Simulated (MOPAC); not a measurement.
# C2ClF3 (SMILES FC(F)=C(F)Cl) at PM6, part 2 of 2

MOPAC 23.2.5. Earlier steps stand in the parts before.

## (3) The doublet cation: a structure relaxation at PM6

run.mop

```
PM6 DOUBLET UHF GNORM=0.05 CYCLES=300 CHARGE=1 DISP AUX(PRECISION=6) T=10M THREADS=1
C2ClF3

F      0.710089 1    -1.708902 1     0.165290 1
C     -0.061892 1    -0.647702 1     0.234658 1
F     -1.154472 1    -0.977630 1     0.890642 1
C      0.166398 1     0.575718 1    -0.254321 1
F      1.285134 1     0.862988 1    -0.912385 1
Cl    -0.941661 1     1.850186 1    -0.077301 1
```

Launch:

```bash
$ mopac run.mop
```

run.out:

```text
MOPAC v23.2.5
PM6 CALCULATION RESULTS

 *  PM6        - The PM6 Hamiltonian to be used
 *  DOUBLET    - SPIN STATE DEFINED AS A DOUBLET
 *  UHF        - UNRESTRICTED HARTREE-FOCK CALCULATION
 *
 *
 *
 *                 CHARGE ON SYSTEM = +1
 *
 *
 *
 *  THREADS=1  - MULTI-THREADING NOT USED
 *  CYCLES=    - DO A MAXIMUM OF 300 STEPS
 *  GNORM      - EXIT WHEN GRADIENT NORM DROPS BELOW 0.050
 *  AUX        - OUTPUT AUXILIARY INFORMATION
 *  DISP       - PRINT DISPERSION AND HYDROGEN BOND ENERGIES
PM6 DOUBLET UHF GNORM=0.05 CYCLES=300 CHARGE=1 DISP AUX(PRECISION=6) T=10M THREADS=1
 C2ClF3

   ATOM   CHEMICAL          X               Y               Z
  NUMBER   SYMBOL      (ANGSTROMS)     (ANGSTROMS)     (ANGSTROMS)

     1       F          0.71008900  *  -1.70890200  *   0.16529000  *
     2       C         -0.06189200  *  -0.64770200  *   0.23465800  *
     3       F         -1.15447200  *  -0.97763000  *   0.89064200  *
     4       C          0.16639800  *   0.57571800  *  -0.25432100  *
     5       F          1.28513400  *   0.86298800  *  -0.91238500  *
     6      Cl         -0.94166100  *   1.85018600  *  -0.07730100  *

          CARTESIAN COORDINATES

    NO.       ATOM           X           Y           Z

     1         F          0.7101     -1.7089      0.1653
     2         C         -0.0619     -0.6477      0.2347
     3         F         -1.1545     -0.9776      0.8906
     4         C          0.1664      0.5757     -0.2543
     5         F          1.2851      0.8630     -0.9124
     6        Cl         -0.9417      1.8502     -0.0773

           Empirical Formula: C2 F3 Cl  =     6 atoms

      MOLECULAR POINT GROUP   :   Cs

 DOUBLET STATE CALCULATION

          UHF CALCULATION, NO. OF ALPHA ELECTRONS =   18
                           NO. OF BETA  ELECTRONS =   17

          Geometry optimization using EF

          DIAGONAL MATRIX USED AS START HESSIAN

 CYCLE:     1 TIME:   0.008 TIME LEFT: 10.00M  GRAD.:   179.540 HEAT:  102.9075
 CYCLE:     2 TIME:   0.004 TIME LEFT: 10.00M  GRAD.:    94.564 HEAT:  98.79166
 CYCLE:     3 TIME:   0.004 TIME LEFT: 10.00M  GRAD.:    30.546 HEAT:  97.19606
 CYCLE:     4 TIME:   0.004 TIME LEFT: 10.00M  GRAD.:     8.028 HEAT:  96.91405
 CYCLE:     5 TIME:   0.004 TIME LEFT: 10.00M  GRAD.:     8.911 HEAT:  96.90347
 CYCLE:     6 TIME:   0.000 TIME LEFT: 10.00M  GRAD.:     7.441 HEAT:  96.89226
 CYCLE:     7 TIME:   0.000 TIME LEFT: 10.00M  GRAD.:     2.943 HEAT:  96.87485
 CYCLE:     8 TIME:   0.004 TIME LEFT: 10.00M  GRAD.:     6.211 HEAT:  96.87629
 CYCLE:     9 TIME:   0.004 TIME LEFT: 10.00M  GRAD.:     1.848 HEAT:  96.86477
 CYCLE:    10 TIME:   0.000 TIME LEFT: 10.00M  GRAD.:     0.972 HEAT:  96.86125
 CYCLE:    11 TIME:   0.004 TIME LEFT: 10.00M  GRAD.:     0.813 HEAT:  96.85878
 CYCLE:    12 TIME:   0.000 TIME LEFT: 10.00M  GRAD.:     0.473 HEAT:  96.85790
 CYCLE:    13 TIME:   0.004 TIME LEFT: 10.00M  GRAD.:     0.247 HEAT:  96.85748
 CYCLE:    14 TIME:   0.000 TIME LEFT: 10.00M  GRAD.:     0.222 HEAT:  96.85736
 CYCLE:    15 TIME:   0.004 TIME LEFT: 10.00M  GRAD.:     0.294 HEAT:  96.85715
 CYCLE:    16 TIME:   0.004 TIME LEFT: 10.00M  GRAD.:     0.287 HEAT:  96.85702
 CYCLE:    17 TIME:   0.000 TIME LEFT: 10.00M  GRAD.:     0.234 HEAT:  96.85699
 CYCLE:    18 TIME:   0.004 TIME LEFT: 10.00M  GRAD.:     0.137 HEAT:  96.85688
 CYCLE:    19 TIME:   0.000 TIME LEFT: 10.00M  GRAD.:     0.055 HEAT:  96.85685
 CYCLE:    20 TIME:   0.000 TIME LEFT: 10.00M  GRAD.:     0.036 HEAT:  96.85685

     GRADIENT =  0.03626 IS LESS THAN CUTOFF =  0.05000

 -------------------------------------------------------------------------------
 PM6 DOUBLET UHF GNORM=0.05 CYCLES=300 CHARGE=1 DISP AUX(PRECISION=6) T=10M THREADS=1
 C2ClF3

     GEOMETRY OPTIMISED USING EIGENVECTOR FOLLOWING (EF).
     SCF FIELD WAS ACHIEVED

                              PM6 CALCULATION

          FINAL HEAT OF FORMATION =         96.85685 KCAL/MOL =     405.24906 KJ/MOL

          TOTAL ENERGY            =     -43863.94608 KCAL/MOL = ELECTRONIC ENERGY + CORE-CORE REPULSION
          ENERGY OF ATOMS         =      43960.80293 KCAL/MOL
                              SUM =         96.85685 KCAL/MOL
          DISPERSION ENERGY       =          0.00000 KCAL/MOL
                              SUM =         96.85685 KCAL/MOL = FINAL HEAT OF FORMATION

          TOTAL ENERGY            =      -1902.12073 EV
          ELECTRONIC ENERGY       =      -4928.09673 EV
          CORE-CORE REPULSION     =       3025.97600 EV
          COSMO AREA              =        113.17 SQUARE ANGSTROMS
          COSMO VOLUME            =         98.73 CUBIC ANGSTROMS

          GRADIENT NORM           =          0.03626          =       0.01480 PER ATOM
          IONIZATION POTENTIAL    =         16.570702 EV
          ALPHA SOMO LUMO (EV)    =        -16.571 -7.646
          BETA  SOMO LUMO (EV)    =        -17.621 -9.216
          NO. OF ALPHA ELECTRONS  =         18
          NO. OF BETA  ELECTRONS  =         17
          MOLECULAR WEIGHT        =        116.4702         POINT GROUP:  Cs

          MOLECULAR DIMENSIONS (Angstroms)

            Atom       Atom       Distance
           Cl     6    F     1     3.89251
            F     5    F     3     3.45261
           Cl     6    F     3     0.00139

          SCF CALCULATIONS        =         24

          WALL-CLOCK TIME         =      0.055 SECONDS
          COMPUTATION TIME        =      0.052 SECONDS

   ATOM   CHEMICAL          X               Y               Z
  NUMBER   SYMBOL      (ANGSTROMS)     (ANGSTROMS)     (ANGSTROMS)

     1       F          0.71870698  *  -1.68555456  *   0.15388828  *
     2       C         -0.07451084  *  -0.67480724  *   0.24946082  *
     3       F         -1.15355784  *  -0.98330406  *   0.89204353  *
     4       C          0.14252114  *   0.63120599  *  -0.25899039  *
     5       F          1.27775575  *   0.84170441  *  -0.90235722  *
     6      Cl         -0.92199526  *   1.83630852  *  -0.08321939  *

                             CARTESIAN COORDINATES

   1    F        0.718706975    -1.685554564     0.153888284
   2    C       -0.074510839    -0.674807237     0.249460821
   3    F       -1.153557835    -0.983304064     0.892043526
   4    C        0.142521139     0.631205994    -0.258990394
   5    F        1.277755747     0.841704412    -0.902357225
   6   Cl       -0.921995263     1.836308515    -0.083219393

           Empirical Formula: C2 F3 Cl  =     6 atoms

      MOLECULAR POINT GROUP   :   Cs

          ALPHA EIGENVALUES
 -50.18743 -50.11445 -49.56352 -35.17305 -32.11389 -28.25551 -25.77130 -25.59272
 -24.99423 -23.64706 -23.58358 -22.99258 -22.88708 -22.29637 -21.13676 -19.65311
 -17.82971 -16.57070  -7.64581  -6.41112  -5.18393  -4.30458  -3.50094  -3.19385
  73.65821  73.73569  73.98791  74.35733  74.40457

           BETA EIGENVALUES
 -50.11654 -50.04166 -49.52259 -34.74017 -31.29895 -27.90656 -25.68032 -25.41297
 -24.71486 -23.62527 -23.48656 -22.87162 -22.85953 -22.29833 -21.05721 -18.57641
 -17.62072  -9.21615  -6.34157  -6.15479  -5.08117  -4.19706  -3.36481  -3.06172
  73.92000  74.03409  74.04122  74.71040  74.71361

              NET ATOMIC CHARGES AND DIPOLE CONTRIBUTIONS

  ATOM NO.   TYPE          CHARGE      No. of ELECS.   s-Pop       p-Pop       d-Pop
    1          F           0.043079        6.9569     1.96891     4.98801
    2          C           0.421332        3.5787     1.18430     2.39437
    3          F           0.012776        6.9872     1.96881     5.01841
    4          C           0.001091        3.9989     1.16829     2.83062
    5          F           0.051825        6.9482     1.97279     4.97538
    6         Cl           0.469897        6.5301     1.98868     4.53227     0.00914
 DIPOLE           X         Y         Z       TOTAL
 POINT-CHG.    -1.181     1.351     0.192     1.805
 HYBRID         0.035    -0.107     0.015     0.113
 SUM           -1.146     1.244     0.206     1.704

          ATOMIC ORBITAL ELECTRON POPULATIONS

     Atom    s        px        py        pz      x^2-y^2     xz        z^2       yz        xy
    1  F   1.96891   1.64067   1.43126   1.91609
    2  C   1.18430   0.80127   0.86525   0.72785
    3  F   1.96881   1.38035   1.92010   1.71796
    4  C   1.16829   0.94499   0.95074   0.93489
    5  F   1.97279   1.29389   1.95059   1.73090
    6 Cl   1.98868   1.44325   1.38798   1.70105   0.00200   0.00084   0.00139   0.00105   0.00386

                    (SZ)    =    0.500000
                    (S**2)  =    0.757070

          ATOMIC ORBITAL SPIN POPULATIONS

    Atom   Total    s     px     py     pz   x^2-y^2  xz     z^2    yz     xy
         Atomic
    1  F  0.0298  0.000  0.003 -0.006  0.032
    2  C  0.3896  0.007  0.079  0.033  0.271
    3  F  0.0281  0.000 -0.001  0.002  0.027
    4  C  0.2455  0.002  0.051  0.015  0.178
    5  F  0.0147  0.000 -0.003  0.001  0.016
    6 Cl  0.2923  0.002  0.056  0.020  0.215  0.000  0.000  0.000 -0.000  0.000

 *                    *
 * JOB ENDED NORMALLY *
 *                    *

 TOTAL JOB TIME:             0.06 SECONDS

 == MOPAC DONE ==
```

It took 0.08 s on 1 thread of Intel Xeon 6975P-C (Granite Rapids), shared host.

Step by step:

| step | energy from the first frame kept (eV) | largest force (eV/Å) |
| --- | --- | --- |
| 0 | 0.0000 | 5.4306 |
| 1 | -0.1785 | 3.1624 |
| 2 | -0.2477 | 1.0572 |
| 3 | -0.2599 | 0.1794 |
| 4 | -0.2604 | 0.2403 |
| 5 | -0.2608 | 0.1755 |
| 6 | -0.2616 | 0.0866 |
| 7 | -0.2615 | 0.1610 |
| 8 | -0.2620 | 0.0423 |
| 9 | -0.2622 | 0.0285 |
| 10 | -0.2623 | 0.0221 |
| 11 | -0.2623 | 0.0145 |
| 12 | -0.2624 | 0.0055 |
| 13 | -0.2624 | 0.0058 |
| 14 | -0.2624 | 0.0073 |
| 15 | -0.2624 | 0.0072 |
| 16 | -0.2624 | 0.0053 |
| 17 | -0.2624 | 0.0031 |
| 18 | -0.2624 | 0.0015 |
| 19 | -0.2624 | 0.0011 |

After the run. Bond lengths: F1–C2 1.288 Å, C2–F3 1.293 Å, C2–C4 1.418 Å, C4–F5 1.322 Å, C4–Cl6 1.618 Å. Angles: F1–C2–F3 111.3°, F1–C2–C4 127.0°, F3–C2–C4 121.7°, C2–C4–F5 116.9°, C2–C4–Cl6 123.1°, F5–C4–Cl6 120.0°.

## (4) Outcome

What follows sums up all 2 parts.

At PM6:

| quantity | value |
| --- | --- |
| run 1, PM6: total energy at the end | -70.26382 Eh |
| run 1, PM6: dipole moment | 0.38 D |
| run 1, PM6: HOMO energy | -10.45 eV |
| run 1, PM6: LUMO energy | -0.51 eV |
| run 1, PM6: HOMO–LUMO gap | 9.95 eV |
| run 1, PM6: heat of formation | -130.4 kcal/mol |
| doublet cation: total energy at the end | -69.90165 Eh |
| doublet cation: HOMO energy (over α and β) | -16.57 eV |
| doublet cation: LUMO energy (over α and β) | -9.22 eV |
| doublet cation: heat of formation | 96.9 kcal/mol |
| doublet cation: ⟨S²⟩ | 0.757 |
| adiabatic ionisation energy (to the doublet cation, no zero-point term) | 9.855 eV |

In words: The adiabatic ionisation energy (to the doublet cation, no zero-point term) is 9.86 eV (227 kcal/mol). The optimisation (run 1, PM6) took 28 steps and changed the energy by -0.029 eV. The measured heat of formation at 298 K is -120.8 kcal/mol (CRC Handbook of Chemistry and Physics); the method is off by -9.6 kcal/mol. The optimisation (doublet cation) took 19 steps and changed the energy by -0.262 eV.
